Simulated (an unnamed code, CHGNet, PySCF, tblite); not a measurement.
# Zinc-blende AlAs, cohesive energy

Reference value: 3.82 eV/atom (measured, static lattice: zero-point vibration energy added, sources range from 3.82 to 4.00; as tabulated in Mejia-Rodriguez and Trickey (2018), arXiv:1807.09216).

| level (code) | value (eV/atom) | cell (Å³/atom) |
|---|---|---|
| GFN2-xTB (tblite) | (withheld) | 24.20 |
| CHGNet 0.3.0 (CHGNet) | 3.76 | 23.57 |
| LDA (unnamed code) | 4.47 | 22.30 |
| PBE (PySCF) | 3.60 ± 0.05 | 23.60 |
| PBE-D3(BJ) (unnamed code) | 4.00 | 22.72 |
| PBE-D4 (unnamed code) | 4.02 | 22.71 |
| PBE0 (unnamed code) | (withheld) | 22.90 |
| Hartree–Fock (PySCF) | 2.34 ± 0.09 | 23.37 |
| MP2 (PySCF) | (withheld) | 22.19 |

Some entries are withheld; supply them.


- GFN2-xTB (tblite), value (eV/atom): 4.13
- PBE0 (unnamed code), value (eV/atom): 3.71
- MP2 (PySCF), value (eV/atom): 4.19 ± 0.1

Errors against the reference: GFN2-xTB +0.31 eV/atom, CHGNet 0.3.0 -0.06 eV/atom, LDA +0.65 eV/atom, PBE -0.22 eV/atom, PBE-D3(BJ) +0.18 eV/atom, PBE-D4 +0.20 eV/atom, PBE0 -0.11 eV/atom, Hartree–Fock -1.48 eV/atom, MP2 +0.37 eV/atom.

Leaving aside GFN2-xTB, CHGNet 0.3.0, which can be fitted to such values or carry a doubt: Nearest, and too close to rank with a margin of 0.18 eV/atom (twice that across the reference) picked here for doubts on the reference and the settings: PBE0 (-0.11 eV/atom), PBE-D3(BJ) (+0.18 eV/atom), PBE-D4 (+0.20 eV/atom), PBE (-0.22 eV/atom), MP2 (+0.37 eV/atom). Hartree–Fock (-1.48 eV/atom) lies farthest from it. Within 0.5 eV/atom: PBE, PBE-D3(BJ), PBE-D4, PBE0, MP2. The least costly first-principles kind among them: DFT without exact exchange (PBE, PBE-D3(BJ), PBE-D4).

A ± on a computed value is a rough bar: the spread of its extrapolation, a floor set from checks against published values, or a statistical error. GFN2-xTB: the free atoms are run in the same model without spin. GFN2-xTB: the method was fitted mainly to molecules. GFN2-xTB: the run uses a supercell at the zone centre in place of a k mesh. CHGNet 0.3.0: free atoms can lie outside what these potentials were trained on. CHGNet 0.3.0: the energies of CHGNet 0.3.0 hold corrections fitted to measured formation enthalpies. Each level is taken at its own relaxed cell. Cutoffs and k meshes differ between the levels. The unnamed code's density-functional and Hartree–Fock values are scalar-relativistic unless marked +SOC, with PAW data made under PBE.

Machine-learned potentials (CHGNet 0.3.0) are trained on DFT data, which may include these solids.

Differences are worked out from the printed values.
